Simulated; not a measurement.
# BSiH₂ (quartet): correlated methods under varied settings at scale of all distances = 1.317

What do other methods and options give for BSiH₂ (quartet) at this geometry, and how long do they take?

Program: an electronic-structure code, Gaussian basis. Level of theory: the settings change from run to run. These are calculated values, not measurements.

12 further runs of the same task are left out: 10 that didn't finish, 2 set aside as unsound or not needed.

### Step 1. The system

The geometry derives from a PBE0/def2-TZVP stationary point (not a proven minimum). All distances are scaled together.

4 atoms, charge 0, spin multiplicity 4.

Atoms are counted from 1 here; the program's logs count them from 0.

No contacts short enough for the rule that draws bonds.

### Step 2. CCSD/6-31G

File in.yaml:

```yaml
crystal:
  periodic: [false, false, false]
  atoms:
    - {symbol: Si, position_ang: [0.000000, 0.000000, 0.856005]}
    - {symbol: B, position_ang: [0.000000, 0.000000, -1.768516]}
    - {symbol: H, position_ang: [0.000000, -1.417031, -2.441570]}
    - {symbol: H, position_ang: [0.000000, 1.417031, -2.441570]}
basis:
  gaussian: {orbitals: 6-31G}
magnetization: {spin_polarized: true, initial_magnetization: 3}
hamiltonian: {xc: {name: r2SCAN}}
correlation: {method: ccsd, electrons: valence}
```

Run with:

```bash
dft run in.yaml --threads 1 --pin off --events-out ev --progress --plain --max-ram 2393MiB
```

What it wrote, cut to the lines that bear on the results:

```text
Functional definition: r2SCAN
  name "r2SCAN"
  cite "Furness, Kaplan, Ning, Perdew & Sun, J. Phys. Chem. Lett. 11, 8208 (2020) doi:10.1021/acs.jpclett.0c02405"
  cite "Furness, Kaplan, Ning, Perdew & Sun, J. Phys. Chem. Lett. 11, 9248 (2020) doi:10.1021/acs.jpclett.0c03077"
  parent r2scan
[...]
330 factors; integrals over basis functions are off by at most 2.9e-4 eV
[...]
mean field -8577.13035535 eV, -315.2037267714 hartree, gradient 3.2e-6 eV, S^2 3.754675; 5 other end points of the search recorded, 0 dependent functions left out
6 core orbitals not correlated: weight in the atoms' cores, before any rotation towards them, 1.000 or more for the frozen orbitals, at most 0.000 for the correlated occupied ones
reference -8557.70631838 eV, -314.4899065786 hartree; 6, 3 occupied and 14, 17 virtual orbitals, 330 factors
second order -2.47515923 eV of doubles, -0.21304103 eV of singles
cycle   1  -3.07221676 eV  change   -3.9e-1 eV  update   9.3e-2
[...]
cycle  12  -3.42698733 eV  change   -7.7e-6 eV  update   1.1e-5
Total energy: -8561.13330570 eV, -314.6158460401 hartree
```

Wall time 4.1 s (1 thread of Arm Neoverse V2, shared host).

From the report: ⟨S²⟩ of the determinant 3.755 (pure quartet: 3.75); correlation -3.4270 eV; T1 0.035; largest double amplitude 0.10. The orbitals are Kohn-Sham ones, so correlation energy and T1 don't compare with those on Hartree-Fock orbitals.

### Step 3. MP2 on UHF/STO-3G

Edit in.yaml of step 2 so:

```diff
@@ -8,5 +8,5 @@
 basis:
-  gaussian: {orbitals: 6-31G}
+  gaussian: {orbitals: STO-3G}
 magnetization: {spin_polarized: true, initial_magnetization: 3}
-hamiltonian: {xc: {name: r2SCAN}}
-correlation: {method: ccsd, electrons: valence}
+correlation: {method: mp2, electrons: outside_noble_gas}
+accuracy: high
```

Same command.

What it wrote, cut to the lines that bear on the results:

```text
Functional definition: HF
  name "HF"
  cite "Fock, Z. Phys. 61, 126 (1930) doi:10.1007/BF01340294"
  parent pbe
[...]
252 factors; integrals over basis functions are off by at most 1.1e-8 eV
[...]
mean field -8456.39157126 eV, -310.7666582957 hartree, gradient 7.9e-8 eV, S^2 3.773511; 7 other end points of the search recorded, 0 dependent functions left out
6 core orbitals not correlated: weight in the atoms' cores, before any rotation towards them, 1.000 or more for the frozen orbitals, at most 0.000 for the correlated occupied ones
reference -8456.39157126 eV, -310.7666582957 hartree; 6, 3 occupied and 4, 7 virtual orbitals, 252 factors
second order -1.52189751 eV of doubles, -0.00000000 eV of singles
Total energy: -8457.91346876 eV, -310.8225869975 hartree
```

Run time: 0.15 s. Hardware: 1 thread of Arm Neoverse V2, shared host.

From the report: ⟨S²⟩ of the determinant 3.774 (pure quartet: 3.75).

### Step 4. HF/6-31++G**

Edit in.yaml of step 3 so:

```diff
@@ -8,5 +8,6 @@
 basis:
-  gaussian: {orbitals: STO-3G}
-magnetization: {spin_polarized: true, initial_magnetization: 3}
-correlation: {method: mp2, electrons: outside_noble_gas}
+  gaussian: {orbitals: "6-31++G**"}
+magnetization: {spin_polarized: false, initial_magnetization: 3}
+hamiltonian: {xc: hf, pseudopotentials: {relativity: none}}
 accuracy: high
+output: {forces: true, orbitals: {seedname: orbitals}}
```

Launched as before.

What it wrote, cut to the lines that bear on the results:

```text
Functional definition: HF
  name "HF"
  cite "Fock, Z. Phys. 61, 126 (1930) doi:10.1007/BF01340294"
  parent pbe
[...]
1032 factors; integrals over basis functions are off by at most 3.8e-9 eV
[...]
mean field -8558.59249502 eV, -314.5224729697 hartree, gradient 3.0e-8 eV, S^2 3.750000; 0 other end points of the search recorded, 0 dependent functions left out
[...]
reference -8558.59249502 eV, -314.5224729697 hartree; 12, 9 occupied and 42, 45 virtual orbitals, 1032 factors
Total energy: -8558.59249502 eV, -314.5224729697 hartree
Atom 0 at     0.000000     0.000000     0.856005 Å, force     0.000000     0.000000    -1.305421 eV/Å
Atom 1 at     0.000000     0.000000    -1.768516 Å, force     0.000000    -0.000000    -2.413179 eV/Å
Atom 2 at     0.000000    -1.417031    -2.441570 Å, force    -0.000000     4.065557     1.859300 eV/Å
Atom 3 at     0.000000     1.417031    -2.441570 Å, force    -0.000000    -4.065557     1.859300 eV/Å
Dipole moment:     0.000000    -0.000000    -0.290432 e Å
```

It took 0.99 s on 1 thread of Arm Neoverse V2, shared host.

### Step 5. NEVPT4(SD)(7,7)/6-31G

Edit in.yaml of step 4 so:

```diff
@@ -8,6 +8,5 @@
 basis:
-  gaussian: {orbitals: "6-31++G**"}
+  gaussian: {orbitals: 6-31G}
 magnetization: {spin_polarized: false, initial_magnetization: 3}
-hamiltonian: {xc: hf, pseudopotentials: {relativity: none}}
-accuracy: high
-output: {forces: true, orbitals: {seedname: orbitals}}
+correlation: {method: fic_nevpt4_sd, electrons: all, active_space: {window: {electrons: 7, orbitals: 7}}}
+scf: {lower_state_search: off}
```

The command is unchanged.

What it wrote, cut to the lines that bear on the results:

```text
Functional definition: HF
  name "HF"
  cite "Fock, Z. Phys. 61, 126 (1930) doi:10.1007/BF01340294"
  parent pbe
[...]
330 factors; integrals over basis functions are off by at most 2.9e-4 eV
[...]
mean field -8558.14265257 eV, -314.5059415644 hartree, gradient 1.4e-6 eV, S^2 3.750000; 0 other end points of the search recorded, 0 dependent functions left out
reference -8558.14265257 eV, -314.5059415644 hartree; 12, 9 occupied and 14, 17 virtual orbitals, 330 factors
state -8559.02337947 eV, -314.5383076812 hartree
state -8559.02337947 eV, -314.5383076812 hartree; corrected -8561.33288127 eV, -314.6231803070 hartree
Total energy: -8561.33288127 eV, -314.6231803070 hartree
Checks for a lower state left out: stability, starts, cluster_reference, orbital_swaps, neighbouring_geometries, increment
```

Wall time 1 s (1 thread of Arm Neoverse V2, shared host).

From the report: 128 determinants; active occupations 1.99, 1.95, 1.00, 0.99, 0.98, 0.06, 0.04.

### Step 6. CISD/6-31G

Edit in.yaml of step 5 so:

```diff
@@ -10,3 +10,4 @@
 magnetization: {spin_polarized: false, initial_magnetization: 3}
-correlation: {method: fic_nevpt4_sd, electrons: all, active_space: {window: {electrons: 7, orbitals: 7}}}
+correlation: {active_space: {ras: {orbitals: [9, 3, 14], electrons: 21, max_holes: 2, max_particles: 2}, fixed_orbitals: true}}
+accuracy: high
 scf: {lower_state_search: off}
```

Launched as before.

What it wrote:

```text
Functional definition: HF
  name "HF"
  cite "Fock, Z. Phys. 61, 126 (1930) doi:10.1007/BF01340294"
  parent pbe
  exchange = exact_x
  correlation = 0
these checks for a lower state are left out or cut short: stability, starts, cluster_reference, orbital_swaps, neighbouring_geometries, increment
587 factors; integrals over basis functions are off by at most 3.5e-9 eV
mean field evaluation 1: about -8556.9858 eV, gradient 9.4e0 eV
mean field evaluation 2: about -8556.9852 eV, gradient 9.4e0 eV
mean field evaluation 4: about -8558.0438 eV, gradient 2.2e0 eV
mean field evaluation 8: about -8558.1427 eV, gradient 1.3e-2 eV
mean field evaluation 16: about -8558.1427 eV, gradient 2.8e-8 eV
mean field -8558.14270569 eV, -314.5059435168 hartree, gradient 2.8e-8 eV, S^2 3.750000; 0 other end points of the search recorded, 0 dependent functions left out
reference -8558.14270569 eV, -314.5059435168 hartree; 12, 9 occupied and 14, 17 virtual orbitals, 587 factors
state -8561.12601511 eV, -314.6155781155 hartree
Total energy: -8561.12601511 eV, -314.6155781155 hartree
Checks for a lower state left out: stability, starts, cluster_reference, orbital_swaps, neighbouring_geometries, increment
```

Wall time 13 s (1 thread of Arm Neoverse V2, shared host).

From the report: 54,591 determinants.

### Step 7. CISD/cc-pVTZ-DK

File in.yaml:

```yaml
crystal:
  periodic: [false, false, false]
  atoms:
    - {symbol: Si, position_ang: [0.000000, 0.000000, 0.856005]}
    - {symbol: B, position_ang: [0.000000, 0.000000, -1.768516]}
    - {symbol: H, position_ang: [0.000000, -1.417031, -2.441570]}
    - {symbol: H, position_ang: [0.000000, 1.417031, -2.441570]}
basis:
  gaussian: {orbitals: cc-pVTZ-DK}
magnetization: {spin_polarized: false, initial_magnetization: 3}
correlation: {active_space: {ras: {orbitals: [3, 3, 80], electrons: 9, max_holes: 2, max_particles: 2}, fixed_orbitals: true}}
```

Same command.

What it wrote:

```text
Functional definition: HF
  name "HF"
  cite "Fock, Z. Phys. 61, 126 (1930) doi:10.1007/BF01340294"
  parent pbe
  exchange = exact_x
  correlation = 0
536 factors; integrals over basis functions are off by at most 1.0e-3 eV
mean field evaluation 1: about -8574.7831 eV, gradient 8.9e0 eV
mean field evaluation 2: about -8574.7816 eV, gradient 8.9e0 eV
mean field evaluation 4: about -8575.9704 eV, gradient 1.5e0 eV
mean field evaluation 8: about -8576.0427 eV, gradient 2.2e-1 eV
mean field evaluation 16: about -8572.6564 eV, gradient 1.3e1 eV
mean field evaluation 32: about -8576.0439 eV, gradient 1.5e-1 eV
mean field evaluation 64: about -8574.6308 eV, gradient 8.2e-5 eV
mean field -8576.04497817 eV, -315.1638398957 hartree, gradient 1.5e-6 eV, S^2 3.750000; 8 other end points of the search recorded, 0 dependent functions left out
reference -8576.04497817 eV, -315.1638398957 hartree; 12, 9 occupied and 80, 83 virtual orbitals, 536 factors
state -8581.18824901 eV, -315.3528516129 hartree
Total energy: -8581.18824901 eV, -315.3528516129 hartree
Relativity: scalar
```

Wall time 34 s (1 thread of Arm Neoverse V2, shared host); peak memory 0.34 GiB.

From the report: 198,827 determinants.

### Step 8. All runs side by side

Where basis and cores are those of an earlier FCI/6-31G run (-8561.3671 eV), and the state is the same kind, the miss against it is given.

```
                          level         correlated  functions  energy (eV)  from FCI (meV)    time
CCSD/6-31G (on r2SCAN orbitals)            valence         26   -8561.1333           233.8   4.1 s
              MP2 on UHF/STO-3G  outside noble gas         16   -8457.9135                  0.15 s
                   HF/6-31++G**                            54   -8558.5925                  0.99 s
          NEVPT4(SD)(7,7)/6-31G                all         26   -8561.3329                     1 s
                     CISD/6-31G                all         26   -8561.1260                    13 s
                CISD/cc-pVTZ-DK  outside noble gas         92   -8581.1882                    34 s
```

### Step 9. What came out

| quantity | value |
| --- | --- |
| runs | 6 |
| quickest | MP2 on UHF/STO-3G, 0.15 s |
| slowest | CISD/cc-pVTZ-DK, 34 s |

Total energies in different bases, with other cores or another treatment of relativity can't be set against each other. CISD/cc-pVTZ-DK took 227 times as long as MP2 on UHF/STO-3G; the jobs differ in more than the method. Cores frozen from Kohn-Sham orbitals shift the total energy.
